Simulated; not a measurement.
# H₂S (triplet): trial inputs and their diagnosis at distance H1–H2 along a hydrogen transfer = 1.012 Å

1 input is run for H₂S (triplet) as typed; the log has to tell whether the result can be used and what must change.

The runs use an electronic-structure code, Gaussian basis; the settings change from run to run.

5 further runs of the same task are left out: 4 that didn't finish, 1 set aside as unsound or not needed.

## Step 1: The geometry

The geometry derives from fragments relaxed apart (PBE0/def2-TZVP) and kept rigid, so it is no stationary point. A hydrogen atom is moved between rigid fragments.

3 atoms, charge 0, spin multiplicity 3.

Atoms are counted from 1 here; the program's logs count them from 0.

Bond lengths: H2–S3 1.380 Å.

## Step 2: Attempt 1

in.yaml

```yaml
crystal:
  periodic: [false, false, false]
  atoms:
    - {symbol: H, position_ang: [0.000000, 0.000000, -2.144180]}
    - {symbol: H, position_ang: [0.000000, 0.000000, -0.231804]}
    - {symbol: S, position_ang: [0.000000, 0.000000, 2.375982]}
basis:
  gaussian: {orbitals: 6-31G}
magnetization: {spin_polarized: false, initial_magnetization: 2}
hamiltonian: {xc: {name: PBE0}}
correlation: {method: ccsdt, electrons: all}
scf: {lower_state_search: full}
```

Launch:

```
$ dft run in.yaml --threads 1 --pin off --events-out ev --progress --plain --max-ram 2393MiB
```

What it wrote:

```text
Functional definition: PBE0
  name "PBE0"
  cite "Adamo & Barone, J. Chem. Phys. 110, 6158 (1999) doi:10.1063/1.478522"
  cite "Perdew, Burke & Ernzerhof, Phys. Rev. Lett. 77, 3865 (1996) doi:10.1103/PhysRevLett.77.3865"
  parent pbe
  parameter a = 0.25
  parameter kappa = 0.804
  parameter beta = 0.06672455060314922
  exchange = (1 - a)*pbe_x(kappa = kappa, mu = beta*pi^2/3) + a*exact_x
  correlation = pbe_c(beta = beta)
319 factors; integrals over basis functions are off by at most 3.0e-8 eV
mean field evaluation 1: about -10854.2010 eV, gradient 1.1e1 eV
mean field evaluation 2: about -10854.2003 eV, gradient 1.1e1 eV
mean field evaluation 4: about -10852.3640 eV, gradient 2.2e1 eV
mean field evaluation 8: about -10855.7194 eV, gradient 2.2e-1 eV
mean field evaluation 16: about -10855.7552 eV, gradient 5.9e-1 eV
mean field evaluation 32: about -10855.7240 eV, gradient 2.2e-2 eV
mean field evaluation 64: about -10855.7646 eV, gradient 6.7e-2 eV
mean field evaluation 96: about -10853.4590 eV, gradient 2.2e-2 eV
mean field evaluation 128: about -10854.7902 eV, gradient 1.2e1 eV
mean field evaluation 160: about -10855.7676 eV, gradient 8.6e-2 eV
mean field -10855.76783027 eV, -398.9421094587 hartree, gradient 2.4e-6 eV, S^2 2.000000; 9 other end points of the search recorded, 0 dependent functions left out
unrestricted determinant -10843.08503471 eV, -398.4760253185 hartree, S^2 2.8120
reference -10840.76306294 eV, -398.3906944301 hartree; 10, 8 occupied and 7, 9 virtual orbitals, 319 factors
second order -1.85815606 eV of doubles, -0.18677691 eV of singles
cycle   1  -2.51356233 eV  change   -6.2e-1 eV  update   1.3e-1
cycle   2  -3.30168300 eV  change   -7.9e-1 eV  update   8.0e-2
cycle   3  -3.36995442 eV  change   -6.8e-2 eV  update   2.2e-2
cycle   4  -3.33928053 eV  change    3.1e-2 eV  update   8.4e-3
cycle   5  -3.36018297 eV  change   -2.1e-2 eV  update   5.6e-3
cycle   6  -3.36154661 eV  change   -1.4e-3 eV  update   5.0e-3
cycle   7  -3.35328839 eV  change    8.3e-3 eV  update   4.9e-3
cycle   8  -3.36498861 eV  change   -1.2e-2 eV  update   4.6e-3
cycle   9  -3.36966686 eV  change   -4.7e-3 eV  update   4.2e-3
cycle  10  -3.36816816 eV  change    1.5e-3 eV  update   4.1e-3
cycle  11  -3.36717433 eV  change    9.9e-4 eV  update   4.0e-3
cycle  12  -3.36747464 eV  change   -3.0e-4 eV  update   4.0e-3
cycle  13  -3.36782615 eV  change   -3.5e-4 eV  update   4.0e-3
cycle  14  -3.36659076 eV  change    1.2e-3 eV  update   4.0e-3
cycle  15  -3.36423315 eV  change    2.4e-3 eV  update   4.0e-3
cycle  16  -3.36164978 eV  change    2.6e-3 eV  update   3.9e-3
cycle  17  -3.35928414 eV  change    2.4e-3 eV  update   3.8e-3
cycle  18  -3.35991812 eV  change   -6.3e-4 eV  update   4.8e-3
cycle  19  -3.36124296 eV  change   -1.3e-3 eV  update   4.6e-3
cycle  20  -3.36078790 eV  change    4.6e-4 eV  update   4.5e-3
cycle  21  -3.36016319 eV  change    6.2e-4 eV  update   4.0e-3
cycle  22  -3.36589600 eV  change   -5.7e-3 eV  update   3.7e-3
cycle  23  -3.36710265 eV  change   -1.2e-3 eV  update   8.2e-3
cycle  24  -3.35314061 eV  change    1.4e-2 eV  update   8.6e-3
cycle  25  -3.35258153 eV  change    5.6e-4 eV  update   3.0e-3
cycle  26  -3.34592683 eV  change    6.7e-3 eV  update   3.1e-3
cycle  27  -3.34571858 eV  change    2.1e-4 eV  update   2.4e-3
cycle  28  -3.34542943 eV  change    2.9e-4 eV  update   2.5e-3
cycle  29  -3.34350147 eV  change    1.9e-3 eV  update   2.5e-3
cycle  30  -3.33655908 eV  change    6.9e-3 eV  update   2.2e-3
cycle  31  -3.33652069 eV  change    3.8e-5 eV  update   1.2e-3
cycle  32  -3.33525145 eV  change    1.3e-3 eV  update   1.6e-3
cycle  33  -3.33209316 eV  change    3.2e-3 eV  update   1.4e-3
cycle  34  -3.33297095 eV  change   -8.8e-4 eV  update   7.0e-4
cycle  35  -3.33324316 eV  change   -2.7e-4 eV  update   5.4e-4
cycle  36  -3.33336768 eV  change   -1.2e-4 eV  update   4.0e-4
cycle  37  -3.33298529 eV  change    3.8e-4 eV  update   3.1e-4
cycle  38  -3.33280193 eV  change    1.8e-4 eV  update   2.8e-4
cycle  39  -3.33273535 eV  change    6.7e-5 eV  update   2.4e-4
cycle  40  -3.33259940 eV  change    1.4e-4 eV  update   2.0e-4
cycle  41  -3.33245722 eV  change    1.4e-4 eV  update   1.5e-4
cycle  42  -3.33241349 eV  change    4.4e-5 eV  update   1.4e-4
cycle  43  -3.33250108 eV  change   -8.8e-5 eV  update   1.3e-4
cycle  44  -3.33274533 eV  change   -2.4e-4 eV  update   1.0e-4
cycle  45  -3.33290743 eV  change   -1.6e-4 eV  update   7.4e-5
cycle  46  -3.33295109 eV  change   -4.4e-5 eV  update   6.5e-5
cycle  47  -3.33292855 eV  change    2.3e-5 eV  update   5.3e-5
cycle  48  -3.33289784 eV  change    3.1e-5 eV  update   4.6e-5
cycle  49  -3.33285848 eV  change    3.9e-5 eV  update   4.1e-5
cycle  50  -3.33290435 eV  change   -4.6e-5 eV  update   3.7e-5
cycle  51  -3.33294176 eV  change   -3.7e-5 eV  update   2.8e-5
cycle  52  -3.33297169 eV  change   -3.0e-5 eV  update   2.2e-5
cycle  53  -3.33297581 eV  change   -4.1e-6 eV  update   1.7e-5
cycle  54  -3.33297758 eV  change   -1.8e-6 eV  update   1.4e-5
cycle  55  -3.33297302 eV  change    4.6e-6 eV  update   1.1e-5
cycle  56  -3.33297763 eV  change   -4.6e-6 eV  update   7.4e-6
cycle  57  -3.33297874 eV  change   -1.1e-6 eV  update   5.4e-6
cycle  58  -3.33298126 eV  change   -2.5e-6 eV  update   3.8e-6
cycle  59  -3.33297929 eV  change    2.0e-6 eV  update   3.2e-6
cycle  60  -3.33297919 eV  change    1.0e-7 eV  update   2.5e-6
cycle  61  -3.33297869 eV  change    5.0e-7 eV  update   2.1e-6
cycle  62  -3.33298071 eV  change   -2.0e-6 eV  update   1.8e-6
cycle  63  -3.33298089 eV  change   -1.8e-7 eV  update   1.4e-6
cycle  64  -3.33298131 eV  change   -4.2e-7 eV  update   1.1e-6
cycle  65  -3.33298123 eV  change    8.4e-8 eV  update   1.1e-6
cycle   1  -3.33298008 eV  update   1.0e-6
cycle   2  -3.33297988 eV  change    2.1e-7 eV  update   9.5e-7
cycle   3  -3.33297949 eV  change    3.9e-7 eV  update   8.9e-7
cycle   4  -3.33297952 eV  change   -2.5e-8 eV  update   8.3e-7
cycle   5  -3.33297969 eV  change   -1.7e-7 eV  update   8.0e-7
cycle   6  -3.33297966 eV  change    3.0e-8 eV  update   7.7e-7
cycle   7  -3.33297953 eV  change    1.3e-7 eV  update   7.5e-7
cycle   8  -3.33297953 eV  change    2.4e-9 eV  update   7.5e-7
cycle   9  -3.33297940 eV  change    1.3e-7 eV  update   7.5e-7
cycle  10  -3.33297896 eV  change    4.3e-7 eV  update   7.4e-7
cycle  11  -3.33297855 eV  change    4.1e-7 eV  update   7.1e-7
cycle  12  -3.33297822 eV  change    3.3e-7 eV  update   6.9e-7
cycle  13  -3.33297773 eV  change    4.9e-7 eV  update   6.5e-7
cycle  14  -3.33297654 eV  change    1.2e-6 eV  update   5.1e-7
cycle  15  -3.33297584 eV  change    7.0e-7 eV  update   3.0e-7
WARN: these amplitudes may be one of several solutions (largest doubles amplitude 0.37, level shift 1.21 eV)
Total energy: -10844.09603878 eV, -398.5131790330 hartree
```

Run time: 11 s. Hardware: 1 thread of Arm Neoverse V1, shared host.

What is wrong: The run converged, which proves nothing about the input. The coordinates are scaled by the bohr-ångström factor. The shortest distance is 1.91 Å, against 1.01 Å in the geometry of step 1. Its energy belongs to another geometry. To mend it, restore the coordinates in ångström.

## Step 3: How the runs ended

```tsv
attempt	level	ended	cause	time
1	CCSDT/6-31G	converged	the coordinates are scaled by the bohr-ångström factor	11 s
```

1 converged. The input that converges on a wrong geometry or spin is the dangerous one: no error points at it, so geometry and ⟨S²⟩ have to be checked.
